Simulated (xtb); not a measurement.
xtb input (GFN1-xTB):

```bash
xtb mol.xyz --gfn 1 --sp --chrg 1 --uhf 0
```
mol.xyz:
```
7

C     -0.02532157     0.79659948     0.00616620
O     -0.00968659    -0.72153609     0.05677689
H     -1.07603513     1.05857315     0.06196596
H      0.88071834    -1.11904627     0.10703011
H      0.51569145     1.10272426     0.89461166
H      0.44963847     1.10891103    -0.91835118
H     -0.54059096    -1.15847037    -0.63646886
```

Output:

```
-----------------------------------------------------------
     |                   =====================                   |
     |                           x T B                           |
     |                   =====================                   |
     |                         S. Grimme                         |
     |          Mulliken Center for Theoretical Chemistry        |
     |                    University of Bonn                     |
      -----------------------------------------------------------

   xtb is free software: you can redistribute it and/or modify it under
   the terms of the GNU Lesser General Public License as published by
   the Free Software Foundation, either version 3 of the License, or
   (at your option) any later version.

   xtb is distributed in the hope that it will be useful,
   but WITHOUT ANY WARRANTY; without even the implied warranty of
   MERCHANTABILITY or FITNESS FOR A PARTICULAR PURPOSE.  See the
   GNU Lesser General Public License for more details.

   Cite this work as:
   * C. Bannwarth, E. Caldeweyher, S. Ehlert, A. Hansen, P. Pracht,
     J. Seibert, S. Spicher, S. Grimme, WIREs Comput. Mol. Sci., 2020, 11,
     e01493. DOI: 10.1002/wcms.1493

   for GFN2-xTB:
   * C. Bannwarth, S. Ehlert and S. Grimme., J. Chem. Theory Comput., 2019,
     15, 1652-1671. DOI: 10.1021/acs.jctc.8b01176
   for GFN1-xTB:
   * S. Grimme, C. Bannwarth, P. Shushkov, J. Chem. Theory Comput., 2017,
     13, 1989-2009. DOI: 10.1021/acs.jctc.7b00118
   for GFN0-xTB:
   * P. Pracht, E. Caldeweyher, S. Ehlert, S. Grimme, ChemRxiv, 2019, preprint.
     DOI: 10.26434/chemrxiv.8326202.v1
   for GFN-FF:
   * S. Spicher and S. Grimme, Angew. Chem. Int. Ed., 2020, 59, 15665-15673.
     DOI: 10.1002/anie.202004239

   for ALPB and GBSA implicit solvation:
   * S. Ehlert, M. Stahn, S. Spicher, S. Grimme, J. Chem. Theory Comput.,
     2021, 17, 4250-4261. DOI: 10.1021/acs.jctc.1c00471

   for ddCOSMO and CPCM-X implicit solvation:
   * M. Stahn, S. Ehlert, S. Grimme, J. Phys. Chem. A,
     2023, XX, XXXX-XXXX. DOI: 10.1021/acs.jpca.3c04382

   for DFT-D4:
   * E. Caldeweyher, C. Bannwarth and S. Grimme, J. Chem. Phys., 2017,
     147, 034112. DOI: 10.1063/1.4993215
   * E. Caldeweyher, S. Ehlert, A. Hansen, H. Neugebauer, S. Spicher,
     C. Bannwarth and S. Grimme, J. Chem. Phys., 2019, 150, 154122.
     DOI: 10.1063/1.5090222
   * E. Caldeweyher, J.-M. Mewes, S. Ehlert and S. Grimme, Phys. Chem. Chem. Phys.
     2020, 22, 8499-8512. DOI: 10.1039/D0CP00502A

   for sTDA-xTB:
   * S. Grimme and C. Bannwarth, J. Chem. Phys., 2016, 145, 054103.
     DOI: 10.1063/1.4959605

   in the mass-spec context:
   * V. Asgeirsson, C. Bauer and S. Grimme, Chem. Sci., 2017, 8, 4879.
     DOI: 10.1039/c7sc00601b
   * J. Koopman and S. Grimme, ACS Omega 2019, 4, 12, 15120-15133.
     DOI: 10.1021/acsomega.9b02011

   for metadynamics refer to:
   * S. Grimme, J. Chem. Theory Comput., 2019, 155, 2847-2862
     DOI: 10.1021/acs.jctc.9b00143

   for SPH calculations refer to:
   * S. Spicher and S. Grimme, J. Chem. Theory Comput., 2021, 17, 1701-1714
     DOI: 10.1021/acs.jctc.0c01306

   for ONIOM refer to:
   * C. Plett, A. Katbashev, S. Ehlert, S. Grimme, M. Bursch,
     Phys. Chem. Chem. Phys., 2023, 25, 17860-17868. DOI: 10.1039/D3CP02178E

   for DIPRO refer to:
   * J. Kohn, N. Gildemeister, S. Grimme, D. Fazzi, A. Hansen,
     J. Chem. Phys., 2023, just accepted.

   for PTB refer to:
   * S. Grimme, M. Mueller, A. Hansen, J. Chem. Phys., 2023, 158, 124111.
     DOI: 10.1063/5.0137838

   with help from (in alphabetical order)
   P. Atkinson, C. Bannwarth, F. Bohle, G. Brandenburg, E. Caldeweyher
   M. Checinski, S. Dohm, S. Ehlert, S. Ehrlich, I. Gerasimov, C. Hölzer
   A. Katbashev, J. Kohn, J. Koopman, C. Lavigne, S. Lehtola, F. März, M. Müller,
   F. Musil, H. Neugebauer, J. Pisarek, C. Plett, P. Pracht, F. Pultar,
   J. Seibert, P. Shushkov, S. Spicher, M. Stahn, M. Steiner, T. Strunk,
   J. Stückrath, T. Rose, and J. Unsleber

   ID    Z sym.   atoms
    1    6 C      1
    2    8 O      2
    3    1 H      3-7

           -------------------------------------------------
          |                Calculation Setup                |
           -------------------------------------------------

           -------------------------------------------------
          |                 G F N 1 - x T B                 |
           -------------------------------------------------

        Reference                      10.1021/acs.jctc.7b00118
      * Hamiltonian:
        H0-scaling (s, p, d)           1.850000    2.250000    2.000000
        zeta-weighting                 0.000000
      * Dispersion:
        s8                             2.400000
        a1                             0.630000
        a2                             5.000000
        s9                             0.000000
      * Repulsion:
        kExp                           1.500000
        rExp                           1.000000
      * Coulomb:
        alpha                          2.000000
        third order                    atomic
        anisotropic                    false
      * Halogen bond correction:
        rad-scale                      1.300000
        damping                        0.440000

          ...................................................
          :                      SETUP                      :
          :.................................................:
          :  # basis functions                  18          :
          :  # atomic orbitals                  18          :
          :  # shells                           14          :
          :  # electrons                        14          :
          :  # halogen bonds                     0          :
          :  max. iterations                   250          :
          :  Hamiltonian                  GFN1-xTB          :
          :  restarted?                      false          :
          :  GBSA solvation                  false          :
          :  PC potential                    false          :
          :  electronic temp.          300.0000000     K    :
          :  accuracy                    1.0000000          :
          :  -> integral cutoff          0.2500000E+02      :
          :  -> integral neglect         0.1000000E-07      :
          :  -> SCF convergence          0.1000000E-05 Eh   :
          :  -> wf. convergence          0.2000000E-04 e    :
          :  Broyden damping             0.4000000          :
          :  net charge                          1          :
          :  unpaired electrons                  0          :
          ...................................................

 iter      E             dE          RMSdq      gap      omega  full diag
   1     -9.0657176 -0.906572E+01  0.546E+00    9.59       0.0  T
   2     -9.0711392 -0.542163E-02  0.327E+00    9.08       1.0  T
   3     -9.0718257 -0.686500E-03  0.320E-01    8.40       1.0  T
   4     -9.0720436 -0.217873E-03  0.444E-02    8.46       1.0  T
   5     -9.0720511 -0.754110E-05  0.234E-02    8.49       1.6  T
   6     -9.0720520 -0.835597E-06  0.332E-03    8.51      11.4  T
   7     -9.0720520 -0.428165E-07  0.290E-04    8.51     130.2  T
   8     -9.0720520 -0.280080E-09  0.157E-05    8.51    2413.9  T
   9     -9.0720520 -0.241585E-12  0.630E-06    8.51    5995.8  T

   *** convergence criteria satisfied after 9 iterations ***

         #    Occupation            Energy/Eh            Energy/eV
      -------------------------------------------------------------
         1        2.0000           -1.1206952             -30.4957
         2        2.0000           -0.9670592             -26.3150
         3        2.0000           -0.9611175             -26.1533
         4        2.0000           -0.8960205             -24.3820
         5        2.0000           -0.8488288             -23.0978
         6        2.0000           -0.7699047             -20.9502
         7        2.0000           -0.7633293             -20.7712 (HOMO)
         8                         -0.4506037             -12.2616 (LUMO)
         9                         -0.3784486             -10.2981
        10                         -0.3479059              -9.4670
        11                         -0.3050064              -8.2996
        12                         -0.3009072              -8.1881
       ...                                ...                  ...
        18                          0.1591686               4.3312
      -------------------------------------------------------------
                  HL-Gap            0.3127256 Eh            8.5097 eV
             Fermi-level           -0.6069665 Eh          -16.5164 eV

 SCC (total)                   0 d,  0 h,  0 min,  0.004 sec
 SCC setup                      ...        0 min,  0.000 sec (  2.202%)
 Dispersion                     ...        0 min,  0.000 sec (  1.013%)
 classical contributions        ...        0 min,  0.000 sec (  0.415%)
 integral evaluation            ...        0 min,  0.001 sec ( 23.282%)
 iterations                     ...        0 min,  0.001 sec ( 30.004%)
 molecular gradient             ...        0 min,  0.002 sec ( 39.812%)
 printout                       ...        0 min,  0.000 sec (  3.006%)

         :::::::::::::::::::::::::::::::::::::::::::::::::::::
         ::                     SUMMARY                     ::
         :::::::::::::::::::::::::::::::::::::::::::::::::::::
         :: total energy              -8.985877973601 Eh    ::
         :: gradient norm              0.029474304778 Eh/a0 ::
         :: HOMO-LUMO gap              8.509697985956 eV    ::
         ::.................................................::
         :: SCC energy                -9.072052022286 Eh    ::
         :: -> electrostatic           0.149740472620 Eh    ::
         :: repulsion energy           0.087156300746 Eh    ::
         :: dispersion energy         -0.000982252061 Eh    ::
         :: halogen bond corr.         0.000000000000 Eh    ::
         :: add. restraining           0.000000000000 Eh    ::
         :: total charge               1.000000000000 e     ::
         :::::::::::::::::::::::::::::::::::::::::::::::::::::

           -------------------------------------------------
          |                Property Printout                |
           -------------------------------------------------

    * Orbital Energies and Occupations

         #    Occupation            Energy/Eh            Energy/eV
      -------------------------------------------------------------
         1        2.0000           -1.1206952             -30.4957
         2        2.0000           -0.9670592             -26.3150
         3        2.0000           -0.9611175             -26.1533
         4        2.0000           -0.8960205             -24.3820
         5        2.0000           -0.8488288             -23.0978
         6        2.0000           -0.7699047             -20.9502
         7        2.0000           -0.7633293             -20.7712 (HOMO)
         8                         -0.4506037             -12.2616 (LUMO)
         9                         -0.3784486             -10.2981
        10                         -0.3479059              -9.4670
        11                         -0.3050064              -8.2996
        12                         -0.3009072              -8.1881
        13                         -0.2899998              -7.8913
        14                         -0.0066958              -0.1822
        15                          0.0448384               1.2201
        16                          0.0645052               1.7553
        17                          0.0872230               2.3735
        18                          0.1591686               4.3312
      -------------------------------------------------------------
Note: The following floating-point exceptions are signalling: IEEE_DENORMAL
normal termination of xtb
                  HL-Gap            0.3127256 Eh            8.5097 eV
             Fermi-level           -0.6069665 Eh          -16.5164 eV

  Mulliken/CM5 charges         n(s)   n(p)   n(d)
     1C     0.16443  0.02874   1.032  2.804  0.000
     2O    -0.42140 -0.78987   1.685  4.737  0.000
     3H     0.11633  0.17537   0.884  0.000  0.000
     4H     0.46252  0.62670   0.537  0.000  0.000
     5H     0.11633  0.17537   0.884  0.000  0.000
     6H     0.09928  0.15699   0.901  0.000  0.000
     7H     0.46252  0.62670   0.537  0.000  0.000

Wiberg/Mayer (AO) data.
largest (>0.10) Wiberg bond orders for each atom

 ---------------------------------------------------------------------------
     #   Z sym  total        # sym  WBO       # sym  WBO       # sym  WBO
 ---------------------------------------------------------------------------
     1   6 C    3.717 --     6 H    0.984     3 H    0.979     5 H    0.979
                             2 O    0.763
     2   8 O    2.319 --     7 H    0.774     4 H    0.774     1 C    0.763
     3   1 H    0.988 --     1 C    0.979
     4   1 H    0.790 --     2 O    0.774
     5   1 H    0.988 --     1 C    0.979
     6   1 H    0.991 --     1 C    0.984
     7   1 H    0.790 --     2 O    0.774
 ---------------------------------------------------------------------------

Topologies differ in total number of bonds
Writing topology from bond orders to xtbtopo.mol

 dipole moment from electron density (au)
     X       Y       Z
   0.3557  -0.8142  -0.6368  total (Debye):    2.779

           -------------------------------------------------
          | TOTAL ENERGY               -8.985877973601 Eh   |
          | GRADIENT NORM               0.029474304778 Eh/α |
          | HOMO-LUMO GAP               8.509697985956 eV   |
           -------------------------------------------------

------------------------------------------------------------------------
------------------------------------------------------------------------
 total:
 SCF:
```
